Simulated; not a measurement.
**B2H (quartet): PBE, BLYP, r2SCAN over a scan of the distance B1–H3, 6-31G**

How well do these functionals follow the top wave-function level for B2H (quartet) over a scan of the distance B1–H3?

Method: 6-31G, all electrons in the functionals; program: unnamed code, Gaussian basis.

The runs, in order: PBE, BLYP, r2SCAN, at 0.957 Å; 1.060 Å; 1.178 Å; 1.276 Å; 1.416 Å; 1.588 Å; 1.907 Å; 2.190 Å; 2.629 Å; 3.233 Å; 3.995 Å.

24 further runs of the same task are left out: 2 for a known fault of the program, 17 that didn't finish, 5 set aside as unsound or not needed.

**1. The geometry**

The geometry derives from a PBE0/def2-TZVP stationary point (not a proven minimum). One bond is set to the value named and the two fragments are kept rigid.

3 atoms, charge 0, spin multiplicity 4.

Atoms are counted from 1 here; the program's logs count them from 0.

Bond lengths: B1–B2 1.520 Å, B1–H3 1.178 Å. Angles: B2–B1–H3 180.0°.

No dispersion term is added.

The geometry shown and the zero of energy belong to the point 1.178 Å. The yardstick, FCI, and other wave-function levels (R restricted, U unrestricted, valence and pair active spaces) come from earlier runs.

**2. PBE, 0.957 Å**

in.yaml

```yaml
crystal:
  periodic: [false, false, false]
  atoms:
    - {symbol: B, position_ang: [0.000000, 0.000000, 0.187809]}
    - {symbol: B, position_ang: [0.000000, 0.000000, -1.332618]}
    - {symbol: H, position_ang: [0.000000, 0.000000, 1.144809]}
basis:
  gaussian: {orbitals: 6-31G}
magnetization: {spin_polarized: true, initial_magnetization: 3}
hamiltonian: {xc: {name: PBE}}
output: {orbitals: {seedname: orbitals}}
```

Started as:

```sh
$ dft run in.yaml --threads 1 --pin off --events-out ev --progress --plain --max-ram 2393MiB
```

Standard output (excerpt; [...] marks lines left out):

```text
Functional definition: PBE
  name "PBE"
  cite "Perdew, Burke & Ernzerhof, Phys. Rev. Lett. 77, 3865 (1996) doi:10.1103/PhysRevLett.77.3865"
  parent pbe
[...]
284 factors; integrals over basis functions are off by at most 1.3e-4 eV
[...]
mean field -1359.44670226 eV, -49.9587448420 hartree, gradient 1.5e-5 eV, S^2 3.751641; 0 other end points of the search recorded, 0 dependent functions left out
reference -1359.44673019 eV, -49.9587458683 hartree; 7, 4 occupied and 13, 16 virtual orbitals, 284 factors
Total energy: -1359.44673019 eV, -49.9587458683 hartree
```

It took 0.43 s on 1 thread of Intel Xeon at 2.50GHz, shared host.

From the report: ⟨S²⟩ of the determinant 3.752 (pure quartet: 3.75).

**3. PBE, 1.060 Å**

in.yaml

```yaml
crystal:
  periodic: [false, false, false]
  atoms:
    - {symbol: B, position_ang: [0.000000, 0.000000, 0.153476]}
    - {symbol: B, position_ang: [0.000000, 0.000000, -1.366951]}
    - {symbol: H, position_ang: [0.000000, 0.000000, 1.213476]}
basis:
  gaussian: {orbitals: 6-31G}
magnetization: {spin_polarized: true, initial_magnetization: 3}
hamiltonian: {xc: {name: PBE}}
output: {orbitals: {seedname: orbitals}}
```

Launched as before.

Standard output (excerpt; [...] marks lines left out):

```text
Functional definition: PBE
  name "PBE"
  cite "Perdew, Burke & Ernzerhof, Phys. Rev. Lett. 77, 3865 (1996) doi:10.1103/PhysRevLett.77.3865"
  parent pbe
[...]
284 factors; integrals over basis functions are off by at most 1.8e-4 eV
[...]
mean field -1360.21860749 eV, -49.9871118360 hartree, gradient 1.9e-5 eV, S^2 3.751939; 0 other end points of the search recorded, 0 dependent functions left out
reference -1360.21863585 eV, -49.9871128780 hartree; 7, 4 occupied and 13, 16 virtual orbitals, 284 factors
Total energy: -1360.21863585 eV, -49.9871128780 hartree
```

Run time: 0.7 s. Hardware: 1 thread of Intel Xeon at 2.50GHz, shared host.

From the report: ⟨S²⟩ of the determinant 3.752 (pure quartet: 3.75).

**4. PBE, 1.178 Å**

in.yaml

```yaml
crystal:
  periodic: [false, false, false]
  atoms:
    - {symbol: B, position_ang: [0.000000, 0.000000, 0.114060]}
    - {symbol: B, position_ang: [0.000000, 0.000000, -1.406367]}
    - {symbol: H, position_ang: [0.000000, 0.000000, 1.292307]}
basis:
  gaussian: {orbitals: 6-31G}
magnetization: {spin_polarized: true, initial_magnetization: 3}
hamiltonian: {xc: {name: PBE}}
output: {orbitals: {seedname: orbitals}}
```

Same command.

Standard output (excerpt; [...] marks lines left out):

```text
Functional definition: PBE
  name "PBE"
  cite "Perdew, Burke & Ernzerhof, Phys. Rev. Lett. 77, 3865 (1996) doi:10.1103/PhysRevLett.77.3865"
  parent pbe
[...]
284 factors; integrals over basis functions are off by at most 2.3e-4 eV
[...]
mean field -1360.47918877 eV, -49.9966880212 hartree, gradient 3.3e-5 eV, S^2 3.752383; 0 other end points of the search recorded, 0 dependent functions left out
reference -1360.47921777 eV, -49.9966890870 hartree; 7, 4 occupied and 13, 16 virtual orbitals, 284 factors
Total energy: -1360.47921777 eV, -49.9966890870 hartree
```

It took 0.42 s on 1 thread of Intel Xeon at 2.50GHz, shared host.

From the report: ⟨S²⟩ of the determinant 3.752 (pure quartet: 3.75).

**5. PBE, 1.276 Å**

in.yaml

```yaml
crystal:
  periodic: [false, false, false]
  atoms:
    - {symbol: B, position_ang: [0.000000, 0.000000, 0.081476]}
    - {symbol: B, position_ang: [0.000000, 0.000000, -1.438951]}
    - {symbol: H, position_ang: [0.000000, 0.000000, 1.357476]}
basis:
  gaussian: {orbitals: 6-31G}
magnetization: {spin_polarized: true, initial_magnetization: 3}
hamiltonian: {xc: {name: PBE}}
output: {orbitals: {seedname: orbitals}}
```

Same command.

Standard output (excerpt; [...] marks lines left out):

```text
Functional definition: PBE
  name "PBE"
  cite "Perdew, Burke & Ernzerhof, Phys. Rev. Lett. 77, 3865 (1996) doi:10.1103/PhysRevLett.77.3865"
  parent pbe
[...]
284 factors; integrals over basis functions are off by at most 2.5e-4 eV
[...]
mean field -1360.39575178 eV, -49.9936217687 hartree, gradient 4.4e-5 eV, S^2 3.752854; 0 other end points of the search recorded, 0 dependent functions left out
reference -1360.39578126 eV, -49.9936228520 hartree; 7, 4 occupied and 13, 16 virtual orbitals, 284 factors
Total energy: -1360.39578126 eV, -49.9936228520 hartree
```

Run time: 0.71 s. Hardware: 1 thread of Intel Xeon at 2.50GHz, shared host.

From the report: ⟨S²⟩ of the determinant 3.753 (pure quartet: 3.75).

From 1.178 Å: +0.083 eV.

**6. PBE, 1.416 Å**

in.yaml

```yaml
crystal:
  periodic: [false, false, false]
  atoms:
    - {symbol: B, position_ang: [0.000000, 0.000000, 0.034809]}
    - {symbol: B, position_ang: [0.000000, 0.000000, -1.485618]}
    - {symbol: H, position_ang: [0.000000, 0.000000, 1.450809]}
basis:
  gaussian: {orbitals: 6-31G}
magnetization: {spin_polarized: true, initial_magnetization: 3}
hamiltonian: {xc: {name: PBE}}
output: {orbitals: {seedname: orbitals}}
```

Same command.

Standard output (excerpt; [...] marks lines left out):

```text
Functional definition: PBE
  name "PBE"
  cite "Perdew, Burke & Ernzerhof, Phys. Rev. Lett. 77, 3865 (1996) doi:10.1103/PhysRevLett.77.3865"
  parent pbe
[...]
284 factors; integrals over basis functions are off by at most 2.5e-4 eV
[...]
mean field -1360.02143727 eV, -49.9798659639 hartree, gradient 1.3e-5 eV, S^2 3.753746; 0 other end points of the search recorded, 0 dependent functions left out
reference -1360.02146720 eV, -49.9798670640 hartree; 7, 4 occupied and 13, 16 virtual orbitals, 284 factors
Total energy: -1360.02146720 eV, -49.9798670640 hartree
```

It took 0.46 s on 1 thread of Intel Xeon at 2.50GHz, shared host.

From the report: ⟨S²⟩ of the determinant 3.754 (pure quartet: 3.75).

From 1.178 Å: +0.458 eV.

**7. PBE, 1.588 Å**

in.yaml

```yaml
crystal:
  periodic: [false, false, false]
  atoms:
    - {symbol: B, position_ang: [0.000000, 0.000000, -0.022524]}
    - {symbol: B, position_ang: [0.000000, 0.000000, -1.542951]}
    - {symbol: H, position_ang: [0.000000, 0.000000, 1.565476]}
basis:
  gaussian: {orbitals: 6-31G}
magnetization: {spin_polarized: true, initial_magnetization: 3}
hamiltonian: {xc: {name: PBE}}
output: {orbitals: {seedname: orbitals}}
```

Same command.

Standard output (excerpt; [...] marks lines left out):

```text
Functional definition: PBE
  name "PBE"
  cite "Perdew, Burke & Ernzerhof, Phys. Rev. Lett. 77, 3865 (1996) doi:10.1103/PhysRevLett.77.3865"
  parent pbe
[...]
284 factors; integrals over basis functions are off by at most 2.7e-4 eV
[...]
mean field -1359.37424524 eV, -49.9560820954 hartree, gradient 8.6e-5 eV, S^2 3.755352; 0 other end points of the search recorded, 0 dependent functions left out
reference -1359.37427548 eV, -49.9560832070 hartree; 7, 4 occupied and 13, 16 virtual orbitals, 284 factors
Total energy: -1359.37427548 eV, -49.9560832070 hartree
```

It took 0.7 s on 1 thread of Intel Xeon at 2.50GHz, shared host.

From the report: ⟨S²⟩ of the determinant 3.755 (pure quartet: 3.75).

From 1.178 Å: +1.105 eV.

**8. PBE, 1.907 Å**

in.yaml

```yaml
crystal:
  periodic: [false, false, false]
  atoms:
    - {symbol: B, position_ang: [0.000000, 0.000000, -0.128858]}
    - {symbol: B, position_ang: [0.000000, 0.000000, -1.649285]}
    - {symbol: H, position_ang: [0.000000, 0.000000, 1.778142]}
basis:
  gaussian: {orbitals: 6-31G}
magnetization: {spin_polarized: true, initial_magnetization: 3}
hamiltonian: {xc: {name: PBE}}
output: {orbitals: {seedname: orbitals}}
```

Same command.

Standard output (excerpt; [...] marks lines left out):

```text
Functional definition: PBE
  name "PBE"
  cite "Perdew, Burke & Ernzerhof, Phys. Rev. Lett. 77, 3865 (1996) doi:10.1103/PhysRevLett.77.3865"
  parent pbe
[...]
284 factors; integrals over basis functions are off by at most 1.9e-4 eV
[...]
mean field -1358.09179650 eV, -49.9089529735 hartree, gradient 6.3e-5 eV, S^2 3.761782; 0 other end points of the search recorded, 0 dependent functions left out
reference -1358.09182746 eV, -49.9089541113 hartree; 7, 4 occupied and 13, 16 virtual orbitals, 284 factors
Total energy: -1358.09182746 eV, -49.9089541113 hartree
```

Wall time 0.76 s (1 thread of Intel Xeon at 2.50GHz, shared host).

From the report: ⟨S²⟩ of the determinant 3.762 (pure quartet: 3.75).

From 1.178 Å: +2.387 eV.

**9. PBE, 2.190 Å**

in.yaml

```yaml
crystal:
  periodic: [false, false, false]
  atoms:
    - {symbol: B, position_ang: [0.000000, 0.000000, -0.223191]}
    - {symbol: B, position_ang: [0.000000, 0.000000, -1.743618]}
    - {symbol: H, position_ang: [0.000000, 0.000000, 1.966809]}
basis:
  gaussian: {orbitals: 6-31G}
magnetization: {spin_polarized: true, initial_magnetization: 3}
hamiltonian: {xc: {name: PBE}}
output: {orbitals: {seedname: orbitals}}
```

The command is unchanged.

Standard output (excerpt; [...] marks lines left out):

```text
Functional definition: PBE
  name "PBE"
  cite "Perdew, Burke & Ernzerhof, Phys. Rev. Lett. 77, 3865 (1996) doi:10.1103/PhysRevLett.77.3865"
  parent pbe
[...]
284 factors; integrals over basis functions are off by at most 1.5e-4 eV
[...]
mean field -1357.09679825 eV, -49.8723874623 hartree, gradient 1.7e-5 eV, S^2 3.795530; 2 other end points of the search recorded, 0 dependent functions left out
reference -1357.09683028 eV, -49.8723886397 hartree; 7, 4 occupied and 13, 16 virtual orbitals, 284 factors
Total energy: -1357.09683028 eV, -49.8723886397 hartree
```

It took 0.98 s on 1 thread of Intel Xeon at 2.50GHz, shared host.

From the report: ⟨S²⟩ of the determinant 3.796 (pure quartet: 3.75).

From 1.178 Å: +3.382 eV.

**10. PBE, 2.629 Å**

in.yaml

```yaml
crystal:
  periodic: [false, false, false]
  atoms:
    - {symbol: B, position_ang: [0.000000, 0.000000, -0.369524]}
    - {symbol: B, position_ang: [0.000000, 0.000000, -1.889951]}
    - {symbol: H, position_ang: [0.000000, 0.000000, 2.259476]}
basis:
  gaussian: {orbitals: 6-31G}
magnetization: {spin_polarized: true, initial_magnetization: 3}
hamiltonian: {xc: {name: PBE}}
output: {orbitals: {seedname: orbitals}}
```

Same command.

Standard output (excerpt; [...] marks lines left out):

```text
Functional definition: PBE
  name "PBE"
  cite "Perdew, Burke & Ernzerhof, Phys. Rev. Lett. 77, 3865 (1996) doi:10.1103/PhysRevLett.77.3865"
  parent pbe
[...]
284 factors; integrals over basis functions are off by at most 1.5e-4 eV
[...]
mean field -1356.16725182 eV, -49.8382272611 hartree, gradient 1.1e-5 eV, S^2 4.413489; 4 other end points of the search recorded, 0 dependent functions left out
reference -1356.16728690 eV, -49.8382285502 hartree; 7, 4 occupied and 13, 16 virtual orbitals, 284 factors
Total energy: -1356.16728690 eV, -49.8382285502 hartree
```

Run time: 1.5 s. Hardware: 1 thread of Intel Xeon at 2.50GHz, shared host.

From the report: ⟨S²⟩ of the determinant 4.413 (pure quartet: 3.75). The determinant is far from a pure spin state, so its energy mixes those of several spin states (harmless only where they are near-degenerate, as at dissociation).

From 1.178 Å: +4.312 eV.

**11. PBE, 3.233 Å**

in.yaml

```yaml
crystal:
  periodic: [false, false, false]
  atoms:
    - {symbol: B, position_ang: [0.000000, 0.000000, -0.570858]}
    - {symbol: B, position_ang: [0.000000, 0.000000, -2.091285]}
    - {symbol: H, position_ang: [0.000000, 0.000000, 2.662142]}
basis:
  gaussian: {orbitals: 6-31G}
magnetization: {spin_polarized: true, initial_magnetization: 3}
hamiltonian: {xc: {name: PBE}}
output: {orbitals: {seedname: orbitals}}
```

The command is unchanged.

Standard output (excerpt; [...] marks lines left out):

```text
Functional definition: PBE
  name "PBE"
  cite "Perdew, Burke & Ernzerhof, Phys. Rev. Lett. 77, 3865 (1996) doi:10.1103/PhysRevLett.77.3865"
  parent pbe
[...]
284 factors; integrals over basis functions are off by at most 1.5e-4 eV
[...]
mean field -1355.84995255 eV, -49.8265667283 hartree, gradient 1.1e-5 eV, S^2 4.703162; 4 other end points of the search recorded, 0 dependent functions left out
reference -1355.84999091 eV, -49.8265681378 hartree; 7, 4 occupied and 13, 16 virtual orbitals, 284 factors
Total energy: -1355.84999091 eV, -49.8265681378 hartree
```

Run time: 2.1 s. Hardware: 1 thread of Intel Xeon at 2.50GHz, shared host.

From the report: ⟨S²⟩ of the determinant 4.703 (pure quartet: 3.75). The determinant is far from a pure spin state, so its energy mixes those of several spin states (harmless only where they are near-degenerate, as at dissociation).

From 1.178 Å: +4.629 eV.

**12. PBE, 3.995 Å**

in.yaml

```yaml
crystal:
  periodic: [false, false, false]
  atoms:
    - {symbol: B, position_ang: [0.000000, 0.000000, -0.824858]}
    - {symbol: B, position_ang: [0.000000, 0.000000, -2.345285]}
    - {symbol: H, position_ang: [0.000000, 0.000000, 3.170142]}
basis:
  gaussian: {orbitals: 6-31G}
magnetization: {spin_polarized: true, initial_magnetization: 3}
hamiltonian: {xc: {name: PBE}}
output: {orbitals: {seedname: orbitals}}
```

Launched as before.

Standard output (excerpt; [...] marks lines left out):

```text
Functional definition: PBE
  name "PBE"
  cite "Perdew, Burke & Ernzerhof, Phys. Rev. Lett. 77, 3865 (1996) doi:10.1103/PhysRevLett.77.3865"
  parent pbe
[...]
284 factors; integrals over basis functions are off by at most 2.3e-4 eV
[...]
mean field -1355.78932729 eV, -49.8243387911 hartree, gradient 5.3e-6 eV, S^2 4.746506; 6 other end points of the search recorded, 0 dependent functions left out
reference -1355.78936859 eV, -49.8243403087 hartree; 7, 4 occupied and 13, 16 virtual orbitals, 284 factors
Total energy: -1355.78936859 eV, -49.8243403087 hartree
```

It took 2.9 s on 1 thread of Intel Xeon at 2.50GHz, shared host.

From the report: ⟨S²⟩ of the determinant 4.747 (pure quartet: 3.75). The determinant is far from a pure spin state, so its energy mixes those of several spin states (harmless only where they are near-degenerate, as at dissociation).

From 1.178 Å: +4.690 eV.

**13. BLYP, 0.957 Å**

in.yaml

```yaml
crystal:
  periodic: [false, false, false]
  atoms:
    - {symbol: B, position_ang: [0.000000, 0.000000, 0.187809]}
    - {symbol: B, position_ang: [0.000000, 0.000000, -1.332618]}
    - {symbol: H, position_ang: [0.000000, 0.000000, 1.144809]}
basis:
  gaussian: {orbitals: 6-31G}
magnetization: {spin_polarized: true, initial_magnetization: 3}
hamiltonian: {xc: {name: BLYP}}
```

The command is unchanged.

Standard output (excerpt; [...] marks lines left out):

```text
Functional definition: BLYP
  name "BLYP"
  cite "Becke, Phys. Rev. A 38, 3098 (1988) doi:10.1103/PhysRevA.38.3098"
  cite "Lee, Yang & Parr, Phys. Rev. B 37, 785 (1988) doi:10.1103/PhysRevB.37.785"
[...]
284 factors; integrals over basis functions are off by at most 1.3e-4 eV
[...]
mean field -1361.09611508 eV, -50.0193596451 hartree, gradient 3.2e-5 eV, S^2 3.751328; 0 other end points of the search recorded, 0 dependent functions left out
reference -1361.09635873 eV, -50.0193685990 hartree; 7, 4 occupied and 13, 16 virtual orbitals, 284 factors
Total energy: -1361.09635873 eV, -50.0193685990 hartree
```

It took 0.7 s on 1 thread of Intel Xeon at 2.50GHz, shared host.

From the report: ⟨S²⟩ of the determinant 3.751 (pure quartet: 3.75).

**14. BLYP, 1.060 Å**

in.yaml

```yaml
crystal:
  periodic: [false, false, false]
  atoms:
    - {symbol: B, position_ang: [0.000000, 0.000000, 0.153476]}
    - {symbol: B, position_ang: [0.000000, 0.000000, -1.366951]}
    - {symbol: H, position_ang: [0.000000, 0.000000, 1.213476]}
basis:
  gaussian: {orbitals: 6-31G}
magnetization: {spin_polarized: true, initial_magnetization: 3}
hamiltonian: {xc: {name: BLYP}}
```

Launched as before.

Standard output (excerpt; [...] marks lines left out):

```text
Functional definition: BLYP
  name "BLYP"
  cite "Becke, Phys. Rev. A 38, 3098 (1988) doi:10.1103/PhysRevA.38.3098"
  cite "Lee, Yang & Parr, Phys. Rev. B 37, 785 (1988) doi:10.1103/PhysRevB.37.785"
[...]
284 factors; integrals over basis functions are off by at most 1.8e-4 eV
[...]
mean field -1361.84709218 eV, -50.0469575446 hartree, gradient 2.7e-5 eV, S^2 3.751555; 0 other end points of the search recorded, 0 dependent functions left out
reference -1361.84734005 eV, -50.0469666535 hartree; 7, 4 occupied and 13, 16 virtual orbitals, 284 factors
Total energy: -1361.84734005 eV, -50.0469666535 hartree
```

Run time: 0.46 s. Hardware: 1 thread of Intel Xeon at 2.50GHz, shared host.

From the report: ⟨S²⟩ of the determinant 3.752 (pure quartet: 3.75).

**15. BLYP, 1.178 Å**

in.yaml

```yaml
crystal:
  periodic: [false, false, false]
  atoms:
    - {symbol: B, position_ang: [0.000000, 0.000000, 0.114060]}
    - {symbol: B, position_ang: [0.000000, 0.000000, -1.406367]}
    - {symbol: H, position_ang: [0.000000, 0.000000, 1.292307]}
basis:
  gaussian: {orbitals: 6-31G}
magnetization: {spin_polarized: true, initial_magnetization: 3}
hamiltonian: {xc: {name: BLYP}}
```

Same command.

Standard output (excerpt; [...] marks lines left out):

```text
Functional definition: BLYP
  name "BLYP"
  cite "Becke, Phys. Rev. A 38, 3098 (1988) doi:10.1103/PhysRevA.38.3098"
  cite "Lee, Yang & Parr, Phys. Rev. B 37, 785 (1988) doi:10.1103/PhysRevB.37.785"
[...]
284 factors; integrals over basis functions are off by at most 2.3e-4 eV
[...]
mean field -1362.09021228 eV, -50.0558920433 hartree, gradient 2.6e-5 eV, S^2 3.751897; 0 other end points of the search recorded, 0 dependent functions left out
reference -1362.09046726 eV, -50.0559014136 hartree; 7, 4 occupied and 13, 16 virtual orbitals, 284 factors
Total energy: -1362.09046726 eV, -50.0559014136 hartree
```

Run time: 0.42 s. Hardware: 1 thread of Intel Xeon at 2.50GHz, shared host.

From the report: ⟨S²⟩ of the determinant 3.752 (pure quartet: 3.75).

**16. BLYP, 1.276 Å**

in.yaml

```yaml
crystal:
  periodic: [false, false, false]
  atoms:
    - {symbol: B, position_ang: [0.000000, 0.000000, 0.081476]}
    - {symbol: B, position_ang: [0.000000, 0.000000, -1.438951]}
    - {symbol: H, position_ang: [0.000000, 0.000000, 1.357476]}
basis:
  gaussian: {orbitals: 6-31G}
magnetization: {spin_polarized: true, initial_magnetization: 3}
hamiltonian: {xc: {name: BLYP}}
```

The command is unchanged.

Standard output (excerpt; [...] marks lines left out):

```text
Functional definition: BLYP
  name "BLYP"
  cite "Becke, Phys. Rev. A 38, 3098 (1988) doi:10.1103/PhysRevA.38.3098"
  cite "Lee, Yang & Parr, Phys. Rev. B 37, 785 (1988) doi:10.1103/PhysRevB.37.785"
[...]
284 factors; integrals over basis functions are off by at most 2.5e-4 eV
[...]
mean field -1361.99678420 eV, -50.0524586250 hartree, gradient 2.8e-5 eV, S^2 3.752260; 0 other end points of the search recorded, 0 dependent functions left out
reference -1361.99704481 eV, -50.0524682019 hartree; 7, 4 occupied and 13, 16 virtual orbitals, 284 factors
Total energy: -1361.99704481 eV, -50.0524682019 hartree
```

It took 0.67 s on 1 thread of Intel Xeon at 2.50GHz, shared host.

From the report: ⟨S²⟩ of the determinant 3.752 (pure quartet: 3.75).

From 1.178 Å: +0.093 eV.

**17. BLYP, 1.416 Å**

in.yaml

```yaml
crystal:
  periodic: [false, false, false]
  atoms:
    - {symbol: B, position_ang: [0.000000, 0.000000, 0.034809]}
    - {symbol: B, position_ang: [0.000000, 0.000000, -1.485618]}
    - {symbol: H, position_ang: [0.000000, 0.000000, 1.450809]}
basis:
  gaussian: {orbitals: 6-31G}
magnetization: {spin_polarized: true, initial_magnetization: 3}
hamiltonian: {xc: {name: BLYP}}
```

Same command.

Standard output (excerpt; [...] marks lines left out):

```text
Functional definition: BLYP
  name "BLYP"
  cite "Becke, Phys. Rev. A 38, 3098 (1988) doi:10.1103/PhysRevA.38.3098"
  cite "Lee, Yang & Parr, Phys. Rev. B 37, 785 (1988) doi:10.1103/PhysRevB.37.785"
[...]
284 factors; integrals over basis functions are off by at most 2.5e-4 eV
[...]
mean field -1361.61393911 eV, -50.0383893272 hartree, gradient 4.1e-5 eV, S^2 3.752937; 0 other end points of the search recorded, 0 dependent functions left out
reference -1361.61420590 eV, -50.0383991315 hartree; 7, 4 occupied and 13, 16 virtual orbitals, 284 factors
Total energy: -1361.61420590 eV, -50.0383991315 hartree
```

It took 0.43 s on 1 thread of Intel Xeon at 2.50GHz, shared host.

From the report: ⟨S²⟩ of the determinant 3.753 (pure quartet: 3.75).

From 1.178 Å: +0.476 eV.

**18. BLYP, 1.588 Å**

in.yaml

```yaml
crystal:
  periodic: [false, false, false]
  atoms:
    - {symbol: B, position_ang: [0.000000, 0.000000, -0.022524]}
    - {symbol: B, position_ang: [0.000000, 0.000000, -1.542951]}
    - {symbol: H, position_ang: [0.000000, 0.000000, 1.565476]}
basis:
  gaussian: {orbitals: 6-31G}
magnetization: {spin_polarized: true, initial_magnetization: 3}
hamiltonian: {xc: {name: BLYP}}
```

Same command.

Standard output (excerpt; [...] marks lines left out):

```text
Functional definition: BLYP
  name "BLYP"
  cite "Becke, Phys. Rev. A 38, 3098 (1988) doi:10.1103/PhysRevA.38.3098"
  cite "Lee, Yang & Parr, Phys. Rev. B 37, 785 (1988) doi:10.1103/PhysRevB.37.785"
[...]
284 factors; integrals over basis functions are off by at most 2.7e-4 eV
[...]
mean field -1360.96406444 eV, -50.0145068737 hartree, gradient 7.1e-5 eV, S^2 3.754111; 0 other end points of the search recorded, 0 dependent functions left out
reference -1360.96433627 eV, -50.0145168631 hartree; 7, 4 occupied and 13, 16 virtual orbitals, 284 factors
Total energy: -1360.96433627 eV, -50.0145168631 hartree
```

It took 0.73 s on 1 thread of Intel Xeon at 2.50GHz, shared host.

From the report: ⟨S²⟩ of the determinant 3.754 (pure quartet: 3.75).

From 1.178 Å: +1.126 eV.

(Part 1 of 3 ends here.)
